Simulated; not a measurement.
# BSiH2 (doublet): PBE, r2SCAN, B97M-V over a scan of the scale of all distances, cc-pVDZ, part 2 of 3

Gaussian basis; cc-pVDZ, all electrons in the functionals. The steps go on from the part before.

### Step 15. r2SCAN, 1.722

File in.yaml:

```yaml
crystal:
  periodic: [false, false, false]
  atoms:
    - {symbol: Si, position_ang: [-0.146372, 0.000001, 0.851164]}
    - {symbol: B, position_ang: [0.152350, -0.000002, -2.500096]}
    - {symbol: H, position_ang: [1.222231, -2.078175, 1.549293]}
    - {symbol: H, position_ang: [1.222232, 2.078177, 1.549290]}
basis:
  gaussian: {orbitals: cc-pVDZ}
magnetization: {spin_polarized: true, initial_magnetization: 1}
hamiltonian: {xc: {name: r2SCAN}}
output: {forces: true}
```

Started as:

```bash
dft run in.yaml --threads 1 --pin off --events-out ev --progress --plain --max-ram 2393MiB
```

Log:

```text
Functional definition: r2SCAN
  name "r2SCAN"
  cite "Furness, Kaplan, Ning, Perdew & Sun, J. Phys. Chem. Lett. 11, 8208 (2020) doi:10.1021/acs.jpclett.0c02405"
  cite "Furness, Kaplan, Ning, Perdew & Sun, J. Phys. Chem. Lett. 11, 9248 (2020) doi:10.1021/acs.jpclett.0c03077"
  parent r2scan
  parameter k0 = 0.174
  parameter k1 = 0.065
  parameter a1 = 4.9479
  exchange = r2scan_x(k0 = k0, k1 = k1, a1 = a1)
  correlation = r2scan_c
508 factors; their error is unknown
mean field evaluation 1: about -8569.5261 eV, gradient 1.4e1 eV
mean field evaluation 2: about -8465.4336 eV, gradient 7.3e1 eV
mean field evaluation 4: about -8572.6129 eV, gradient 4.8e0 eV
mean field evaluation 8: about -8573.0500 eV, gradient 2.5e-1 eV
mean field evaluation 16: about -8573.1757 eV, gradient 1.4e-3 eV
mean field evaluation 32: about -8572.9872 eV, gradient 2.5e0 eV
mean field evaluation 64: about -8572.3770 eV, gradient 4.7e0 eV
mean field evaluation 96: about -8573.1757 eV, gradient 4.0e-3 eV
mean field evaluation 128: about -8573.1755 eV, gradient 3.1e-2 eV
mean field evaluation 160: about -8565.7927 eV, gradient 1.4e1 eV
mean field evaluation 192: about -8572.6505 eV, gradient 8.6e-1 eV
mean field -8573.17565389 eV, -315.0583941732 hartree, gradient 6.3e-6 eV, S^2 1.557552; 12 other end points of the search recorded, 0 dependent functions left out
the calculation of the forces begins
reference -8573.17566694 eV, -315.0583946529 hartree; 11, 10 occupied and 31, 32 virtual orbitals, 508 factors
Total energy: -8573.17566694 eV, -315.0583946529 hartree
Atom 0 at    -0.146372     0.000001     0.851164 Å, force     1.531996    -0.000001    -0.149921 eV/Å
Atom 1 at     0.152350    -0.000002    -2.500096 Å, force    -0.048844     0.000001     1.006581 eV/Å
Atom 2 at     1.222231    -2.078175     1.549293 Å, force    -0.741576     1.216357    -0.428331 eV/Å
Atom 3 at     1.222232     2.078177     1.549290 Å, force    -0.741576    -1.216357    -0.428329 eV/Å
Dipole moment:    -0.281800    -0.000000    -0.636731 e Å
```

It took 12 s on 1 thread of Intel Xeon 6975P-C, shared host.

From the report: ⟨S²⟩ of the determinant 1.558 (pure doublet: 0.75). The determinant is far from a pure spin state, so its energy mixes those of several spin states (harmless only where they are near-degenerate, as at dissociation).

From 1.000: +155.6 kcal/mol.

### Step 16. r2SCAN, 2.035

File in.yaml:

```yaml
crystal:
  periodic: [false, false, false]
  atoms:
    - {symbol: Si, position_ang: [-0.172977, 0.000001, 1.005876]}
    - {symbol: B, position_ang: [0.180042, -0.000003, -2.954527]}
    - {symbol: H, position_ang: [1.444390, -2.455915, 1.830901]}
    - {symbol: H, position_ang: [1.444392, 2.455917, 1.830897]}
basis:
  gaussian: {orbitals: cc-pVDZ}
magnetization: {spin_polarized: true, initial_magnetization: 1}
hamiltonian: {xc: {name: r2SCAN}}
output: {forces: true}
```

The command is unchanged.

Log:

```text
Functional definition: r2SCAN
  name "r2SCAN"
  cite "Furness, Kaplan, Ning, Perdew & Sun, J. Phys. Chem. Lett. 11, 8208 (2020) doi:10.1021/acs.jpclett.0c02405"
  cite "Furness, Kaplan, Ning, Perdew & Sun, J. Phys. Chem. Lett. 11, 9248 (2020) doi:10.1021/acs.jpclett.0c03077"
  parent r2scan
  parameter k0 = 0.174
  parameter k1 = 0.065
  parameter a1 = 4.9479
  exchange = r2scan_x(k0 = k0, k1 = k1, a1 = a1)
  correlation = r2scan_c
508 factors; their error is unknown
mean field evaluation 1: about -8564.0788 eV, gradient 1.7e1 eV
mean field evaluation 2: about -8455.5125 eV, gradient 7.1e1 eV
mean field evaluation 4: about -8471.9079 eV, gradient 6.6e1 eV
mean field evaluation 8: about -8571.5756 eV, gradient 1.8e0 eV
mean field evaluation 16: about -8571.8219 eV, gradient 2.0e-5 eV
mean field evaluation 32: about -8571.7035 eV, gradient 2.3e0 eV
mean field evaluation 64: about -8571.7734 eV, gradient 6.7e-6 eV
mean field evaluation 96: about -8571.4709 eV, gradient 1.3e-3 eV
mean field evaluation 128: about -8571.8218 eV, gradient 3.5e-2 eV
mean field evaluation 160: about -8571.3256 eV, gradient 9.8e-1 eV
mean field evaluation 192: about -8571.2734 eV, gradient 4.2e0 eV
mean field evaluation 224: about -8571.2670 eV, gradient 2.3e0 eV
mean field evaluation 256: about -8571.5997 eV, gradient 4.8e-2 eV
mean field -8571.82190427 eV, -315.0086447925 hartree, gradient 1.6e-6 eV, S^2 2.222914; 15 other end points of the search recorded, 0 dependent functions left out
the calculation of the forces begins
reference -8571.82191910 eV, -315.0086453372 hartree; 11, 10 occupied and 31, 32 virtual orbitals, 508 factors
Total energy: -8571.82191910 eV, -315.0086453372 hartree
Atom 0 at    -0.172977     0.000001     1.005876 Å, force     0.693928    -0.000000    -0.008097 eV/Å
Atom 1 at     0.180042    -0.000003    -2.954527 Å, force    -0.016913     0.000000     0.399152 eV/Å
Atom 2 at     1.444390    -2.455915     1.830901 Å, force    -0.338507     0.533610    -0.195528 eV/Å
Atom 3 at     1.444392     2.455917     1.830897 Å, force    -0.338508    -0.533610    -0.195527 eV/Å
Dipole moment:    -0.251607    -0.000000    -0.610826 e Å
```

Wall time 14 s (1 thread of Intel Xeon 6975P-C, shared host).

From the report: ⟨S²⟩ of the determinant 2.223 (pure doublet: 0.75). The determinant is far from a pure spin state, so its energy mixes those of several spin states (harmless only where they are near-degenerate, as at dissociation).

From 1.000: +186.8 kcal/mol.

### Step 17. r2SCAN, 2.430

File in.yaml:

```yaml
crystal:
  periodic: [false, false, false]
  atoms:
    - {symbol: Si, position_ang: [-0.206553, 0.000001, 1.201119]}
    - {symbol: B, position_ang: [0.214989, -0.000003, -3.528011]}
    - {symbol: H, position_ang: [1.724750, -2.932616, 2.186285]}
    - {symbol: H, position_ang: [1.724753, 2.932619, 2.186280]}
basis:
  gaussian: {orbitals: cc-pVDZ}
magnetization: {spin_polarized: true, initial_magnetization: 1}
hamiltonian: {xc: {name: r2SCAN}}
output: {forces: true}
```

Same command.

Log:

```text
Functional definition: r2SCAN
  name "r2SCAN"
  cite "Furness, Kaplan, Ning, Perdew & Sun, J. Phys. Chem. Lett. 11, 8208 (2020) doi:10.1021/acs.jpclett.0c02405"
  cite "Furness, Kaplan, Ning, Perdew & Sun, J. Phys. Chem. Lett. 11, 9248 (2020) doi:10.1021/acs.jpclett.0c03077"
  parent r2scan
  parameter k0 = 0.174
  parameter k1 = 0.065
  parameter a1 = 4.9479
  exchange = r2scan_x(k0 = k0, k1 = k1, a1 = a1)
  correlation = r2scan_c
508 factors; their error is unknown
mean field evaluation 1: about -8558.9502 eV, gradient 1.8e1 eV
mean field evaluation 2: about -8445.7149 eV, gradient 7.1e1 eV
mean field evaluation 4: about -8459.1021 eV, gradient 6.5e1 eV
mean field evaluation 8: about -8571.1482 eV, gradient 5.8e-1 eV
mean field evaluation 16: about -8571.1412 eV, gradient 1.0e-4 eV
mean field evaluation 32: about -8571.1161 eV, gradient 1.1e0 eV
mean field evaluation 64: about -8571.1190 eV, gradient 1.2e-4 eV
mean field evaluation 96: about -8571.0018 eV, gradient 8.2e-3 eV
mean field evaluation 128: about -8570.6311 eV, gradient 4.3e0 eV
mean field evaluation 160: about -8571.1412 eV, gradient 3.6e-6 eV
mean field evaluation 192: about -8569.8921 eV, gradient 5.3e0 eV
mean field evaluation 224: about -8571.1433 eV, gradient 2.7e-2 eV
mean field evaluation 256: about -8570.9752 eV, gradient 3.0e-1 eV
mean field evaluation 288: about -8571.0322 eV, gradient 2.0e-1 eV
mean field -8571.14119450 eV, -314.9836291698 hartree, gradient 2.2e-7 eV, S^2 2.568831; 14 other end points of the search recorded, 0 dependent functions left out
the calculation of the forces begins
reference -8571.14121156 eV, -314.9836297965 hartree; 11, 10 occupied and 31, 32 virtual orbitals, 508 factors
Total energy: -8571.14121156 eV, -314.9836297965 hartree
Atom 0 at    -0.206553     0.000001     1.201119 Å, force     0.261859    -0.000000     0.017669 eV/Å
Atom 1 at     0.214989    -0.000003    -3.528011 Å, force    -0.005648     0.000000     0.126891 eV/Å
Atom 2 at     1.724750    -2.932616     2.186285 Å, force    -0.128105     0.198336    -0.072280 eV/Å
Atom 3 at     1.724753     2.932619     2.186280 Å, force    -0.128106    -0.198336    -0.072280 eV/Å
Dipole moment:    -0.163372    -0.000000    -0.380954 e Å
```

It took 19 s on 1 thread of Intel Xeon 6975P-C, shared host.

From the report: ⟨S²⟩ of the determinant 2.569 (pure doublet: 0.75). The determinant is far from a pure spin state, so its energy mixes those of several spin states (harmless only where they are near-degenerate, as at dissociation).

From 1.000: +202.5 kcal/mol.

### Step 18. B97M-V, 0.881

File in.yaml:

```yaml
crystal:
  periodic: [false, false, false]
  atoms:
    - {symbol: Si, position_ang: [-0.074886, 0.000000, 0.435468]}
    - {symbol: B, position_ang: [0.077945, -0.000001, -1.279085]}
    - {symbol: H, position_ang: [0.625311, -1.063224, 0.792641]}
    - {symbol: H, position_ang: [0.625312, 1.063225, 0.792639]}
basis:
  gaussian: {orbitals: cc-pVDZ}
magnetization: {spin_polarized: true, initial_magnetization: 1}
hamiltonian: {xc: {name: B97M-V}}
```

The command is unchanged.

Log, shortened:

```text
Functional definition: B97M-V
  name "B97M-V"
  cite "Mardirossian & Head-Gordon, J. Chem. Phys. 142, 074111 (2015) doi:10.1063/1.4907719"
  cite "Becke, J. Chem. Phys. 107, 8554 (1997) doi:10.1063/1.475007"
  cite "Vydrov & Van Voorhis, J. Chem. Phys. 133, 244103 (2010) doi:10.1063/1.3521275"
  # Of w^i u^j: cxij and so on, Table III.
[...]
  gx(w, u) = cx00 + cx01*u + cx02*u^2 + (cx10 + cx11*u)*w
[...]
  gos(w, u) = cos00 + cos01*u + cos03*u^3 + cos10*w + cos32*w^3*u^2
[...]
      + integral(e_c_pw_mod_opposite_spin*gos(b97_w_opposite, b97_u_opposite)) + vv10(b, c)
508 factors; their error is unknown
[...]
mean field -8578.23438626 eV, -315.2442991591 hartree, gradient 8.7e-6 eV, S^2 0.765318; 2 other end points of the search recorded, 0 dependent functions left out
reference -8578.23442762 eV, -315.2443006789 hartree; 11, 10 occupied and 31, 32 virtual orbitals, 508 factors
Total energy: -8578.23442762 eV, -315.2443006789 hartree
```

Run time: 2.9 s. Hardware: 1 thread of Intel Xeon 6975P-C, shared host.

From the report: ⟨S²⟩ of the determinant 0.765 (pure doublet: 0.75).

### Step 19. B97M-V, 1.000

File in.yaml:

```yaml
crystal:
  periodic: [false, false, false]
  atoms:
    - {symbol: Si, position_ang: [-0.085001, 0.000000, 0.494288]}
    - {symbol: B, position_ang: [0.088473, -0.000001, -1.451856]}
    - {symbol: H, position_ang: [0.709774, -1.206838, 0.899706]}
    - {symbol: H, position_ang: [0.709775, 1.206839, 0.899704]}
basis:
  gaussian: {orbitals: cc-pVDZ}
magnetization: {spin_polarized: true, initial_magnetization: 1}
hamiltonian: {xc: {name: B97M-V}}
```

Launched as before.

Log, shortened:

```text
Functional definition: B97M-V
  name "B97M-V"
  cite "Mardirossian & Head-Gordon, J. Chem. Phys. 142, 074111 (2015) doi:10.1063/1.4907719"
  cite "Becke, J. Chem. Phys. 107, 8554 (1997) doi:10.1063/1.475007"
  cite "Vydrov & Van Voorhis, J. Chem. Phys. 133, 244103 (2010) doi:10.1063/1.3521275"
  # Of w^i u^j: cxij and so on, Table III.
[...]
  gx(w, u) = cx00 + cx01*u + cx02*u^2 + (cx10 + cx11*u)*w
[...]
  gos(w, u) = cos00 + cos01*u + cos03*u^3 + cos10*w + cos32*w^3*u^2
[...]
      + integral(e_c_pw_mod_opposite_spin*gos(b97_w_opposite, b97_u_opposite)) + vv10(b, c)
508 factors; their error is unknown
[...]
mean field -8579.52385092 eV, -315.2916861110 hartree, gradient 4.5e-5 eV, S^2 0.759692; 7 other end points of the search recorded, 0 dependent functions left out
reference -8579.52389345 eV, -315.2916876742 hartree; 11, 10 occupied and 31, 32 virtual orbitals, 508 factors
Total energy: -8579.52389345 eV, -315.2916876742 hartree
```

Wall time 7 s (1 thread of Intel Xeon 6975P-C, shared host).

From the report: ⟨S²⟩ of the determinant 0.760 (pure doublet: 0.75).

### Step 20. B97M-V, 1.127

File in.yaml:

```yaml
crystal:
  periodic: [false, false, false]
  atoms:
    - {symbol: Si, position_ang: [-0.095796, 0.000001, 0.557062]}
    - {symbol: B, position_ang: [0.099709, -0.000001, -1.636242]}
    - {symbol: H, position_ang: [0.799915, -1.360106, 1.013968]}
    - {symbol: H, position_ang: [0.799916, 1.360107, 1.013966]}
basis:
  gaussian: {orbitals: cc-pVDZ}
magnetization: {spin_polarized: true, initial_magnetization: 1}
hamiltonian: {xc: {name: B97M-V}}
```

Same command.

Log:

```text
Functional definition: B97M-V
  name "B97M-V"
  cite "Mardirossian & Head-Gordon, J. Chem. Phys. 142, 074111 (2015) doi:10.1063/1.4907719"
  cite "Becke, J. Chem. Phys. 107, 8554 (1997) doi:10.1063/1.475007"
  cite "Vydrov & Van Voorhis, J. Chem. Phys. 133, 244103 (2010) doi:10.1063/1.3521275"
  # Of w^i u^j: cxij and so on, Table III.
  parameter cx00 = 1.000
  parameter cx01 = 1.308
  parameter cx02 = 1.901
  parameter cx10 = 0.416
  parameter cx11 = 3.070
  parameter css00 = 1.000
  parameter css02 = -1.855
  parameter css10 = -5.668
  parameter css32 = -20.497
  parameter css42 = -20.364
  parameter cos00 = 1.000
  parameter cos01 = 1.573
  parameter cos03 = -6.298
  parameter cos10 = 2.535
  parameter cos32 = -6.427
  parameter b = 6.0
  parameter c = 0.01
  gx(w, u) = cx00 + cx01*u + cx02*u^2 + (cx10 + cx11*u)*w
  gss(w, u) = css00 + css02*u^2 + css10*w + (css32*w^3 + css42*w^4)*u^2
  gos(w, u) = cos00 + cos01*u + cos03*u^3 + cos10*w + cos32*w^3*u^2
  exchange = spin_sum(e_x_unif_s*gx(b97_w, b97_u_x))
  correlation = spin_sum(e_c_pw_mod_same_spin*gss(b97_w, b97_u_same))
      + integral(e_c_pw_mod_opposite_spin*gos(b97_w_opposite, b97_u_opposite)) + vv10(b, c)
508 factors; their error is unknown
mean field evaluation 1: about -8578.4688 eV, gradient 6.4e0 eV
mean field evaluation 2: about -8576.4950 eV, gradient 1.5e1 eV
mean field evaluation 4: about -8578.9588 eV, gradient 1.3e0 eV
mean field evaluation 8: about -8578.9811 eV, gradient 6.8e-2 eV
mean field evaluation 16: about -8578.9620 eV, gradient 2.3e-4 eV
mean field evaluation 32: about -8577.9255 eV, gradient 7.7e-1 eV
mean field -8578.96200430 eV, -315.2710386288 hartree, gradient 1.6e-5 eV, S^2 0.776018; 6 other end points of the search recorded, 0 dependent functions left out
reference -8578.96204840 eV, -315.2710402495 hartree; 11, 10 occupied and 31, 32 virtual orbitals, 508 factors
Total energy: -8578.96204840 eV, -315.2710402495 hartree
```

It took 6.5 s on 1 thread of Intel Xeon 6975P-C, shared host.

From the report: ⟨S²⟩ of the determinant 0.776 (pure doublet: 0.75).

From 1.000: +13.0 kcal/mol.

### Step 21. B97M-V, 1.304

File in.yaml:

```yaml
crystal:
  periodic: [false, false, false]
  atoms:
    - {symbol: Si, position_ang: [-0.110842, 0.000001, 0.644551]}
    - {symbol: B, position_ang: [0.115369, -0.000002, -1.893220]}
    - {symbol: H, position_ang: [0.925545, -1.573717, 1.173216]}
    - {symbol: H, position_ang: [0.925546, 1.573718, 1.173214]}
basis:
  gaussian: {orbitals: cc-pVDZ}
magnetization: {spin_polarized: true, initial_magnetization: 1}
hamiltonian: {xc: {name: B97M-V}}
```

The command is unchanged.

Log:

```text
Functional definition: B97M-V
  name "B97M-V"
  cite "Mardirossian & Head-Gordon, J. Chem. Phys. 142, 074111 (2015) doi:10.1063/1.4907719"
  cite "Becke, J. Chem. Phys. 107, 8554 (1997) doi:10.1063/1.475007"
  cite "Vydrov & Van Voorhis, J. Chem. Phys. 133, 244103 (2010) doi:10.1063/1.3521275"
  # Of w^i u^j: cxij and so on, Table III.
  parameter cx00 = 1.000
  parameter cx01 = 1.308
  parameter cx02 = 1.901
  parameter cx10 = 0.416
  parameter cx11 = 3.070
  parameter css00 = 1.000
  parameter css02 = -1.855
  parameter css10 = -5.668
  parameter css32 = -20.497
  parameter css42 = -20.364
  parameter cos00 = 1.000
  parameter cos01 = 1.573
  parameter cos03 = -6.298
  parameter cos10 = 2.535
  parameter cos32 = -6.427
  parameter b = 6.0
  parameter c = 0.01
  gx(w, u) = cx00 + cx01*u + cx02*u^2 + (cx10 + cx11*u)*w
  gss(w, u) = css00 + css02*u^2 + css10*w + (css32*w^3 + css42*w^4)*u^2
  gos(w, u) = cos00 + cos01*u + cos03*u^3 + cos10*w + cos32*w^3*u^2
  exchange = spin_sum(e_x_unif_s*gx(b97_w, b97_u_x))
  correlation = spin_sum(e_c_pw_mod_same_spin*gss(b97_w, b97_u_same))
      + integral(e_c_pw_mod_opposite_spin*gos(b97_w_opposite, b97_u_opposite)) + vv10(b, c)
508 factors; their error is unknown
mean field evaluation 1: about -8576.1694 eV, gradient 8.0e0 eV
mean field evaluation 2: about -8541.4991 eV, gradient 6.2e1 eV
mean field evaluation 4: about -8577.1513 eV, gradient 1.2e0 eV
mean field evaluation 8: about -8577.1744 eV, gradient 1.5e-1 eV
mean field evaluation 16: about -8577.1543 eV, gradient 1.1e-3 eV
mean field evaluation 32: about -8576.1049 eV, gradient 4.5e-2 eV
mean field evaluation 64: about -8575.8121 eV, gradient 5.8e0 eV
mean field -8577.15431151 eV, -315.2046071441 hartree, gradient 3.3e-5 eV, S^2 0.767145; 9 other end points of the search recorded, 0 dependent functions left out
reference -8577.15435818 eV, -315.2046088592 hartree; 11, 10 occupied and 31, 32 virtual orbitals, 508 factors
Total energy: -8577.15435818 eV, -315.2046088592 hartree
```

Wall time 8 s (1 thread of Intel Xeon 6975P-C, shared host).

From the report: ⟨S²⟩ of the determinant 0.767 (pure doublet: 0.75).

From 1.000: +54.6 kcal/mol.

### Step 22. B97M-V, 1.528

File in.yaml:

```yaml
crystal:
  periodic: [false, false, false]
  atoms:
    - {symbol: Si, position_ang: [-0.129882, 0.000001, 0.755272]}
    - {symbol: B, position_ang: [0.135187, -0.000002, -2.218436]}
    - {symbol: H, position_ang: [1.084534, -1.844049, 1.374750]}
    - {symbol: H, position_ang: [1.084536, 1.844050, 1.374747]}
basis:
  gaussian: {orbitals: cc-pVDZ}
magnetization: {spin_polarized: true, initial_magnetization: 1}
hamiltonian: {xc: {name: B97M-V}}
```

The command is unchanged.

Log:

```text
Functional definition: B97M-V
  name "B97M-V"
  cite "Mardirossian & Head-Gordon, J. Chem. Phys. 142, 074111 (2015) doi:10.1063/1.4907719"
  cite "Becke, J. Chem. Phys. 107, 8554 (1997) doi:10.1063/1.475007"
  cite "Vydrov & Van Voorhis, J. Chem. Phys. 133, 244103 (2010) doi:10.1063/1.3521275"
  # Of w^i u^j: cxij and so on, Table III.
  parameter cx00 = 1.000
  parameter cx01 = 1.308
  parameter cx02 = 1.901
  parameter cx10 = 0.416
  parameter cx11 = 3.070
  parameter css00 = 1.000
  parameter css02 = -1.855
  parameter css10 = -5.668
  parameter css32 = -20.497
  parameter css42 = -20.364
  parameter cos00 = 1.000
  parameter cos01 = 1.573
  parameter cos03 = -6.298
  parameter cos10 = 2.535
  parameter cos32 = -6.427
  parameter b = 6.0
  parameter c = 0.01
  gx(w, u) = cx00 + cx01*u + cx02*u^2 + (cx10 + cx11*u)*w
  gss(w, u) = css00 + css02*u^2 + css10*w + (css32*w^3 + css42*w^4)*u^2
  gos(w, u) = cos00 + cos01*u + cos03*u^3 + cos10*w + cos32*w^3*u^2
  exchange = spin_sum(e_x_unif_s*gx(b97_w, b97_u_x))
  correlation = spin_sum(e_c_pw_mod_same_spin*gss(b97_w, b97_u_same))
      + integral(e_c_pw_mod_opposite_spin*gos(b97_w_opposite, b97_u_opposite)) + vv10(b, c)
508 factors; their error is unknown
mean field evaluation 1: about -8572.4678 eV, gradient 1.2e1 eV
mean field evaluation 2: about -8476.3090 eV, gradient 7.5e1 eV
mean field evaluation 4: about -8568.2295 eV, gradient 2.2e1 eV
mean field evaluation 8: about -8574.7958 eV, gradient 6.8e-2 eV
mean field evaluation 16: about -8572.3930 eV, gradient 9.7e0 eV
mean field evaluation 32: about -8574.6756 eV, gradient 1.2e0 eV
mean field evaluation 64: about -8572.7185 eV, gradient 8.9e0 eV
mean field evaluation 96: about -8570.3159 eV, gradient 8.5e0 eV
mean field -8574.79584777 eV, -315.1179352002 hartree, gradient 1.0e-5 eV, S^2 0.770799; 12 other end points of the search recorded, 0 dependent functions left out
reference -8574.79589804 eV, -315.1179370474 hartree; 11, 10 occupied and 31, 32 virtual orbitals, 508 factors
Total energy: -8574.79589804 eV, -315.1179370474 hartree
```

Run time: 11 s. Hardware: 1 thread of Intel Xeon 6975P-C, shared host.

From the report: ⟨S²⟩ of the determinant 0.771 (pure doublet: 0.75).

From 1.000: +109.0 kcal/mol.

(Continued in part 3 of 3.)
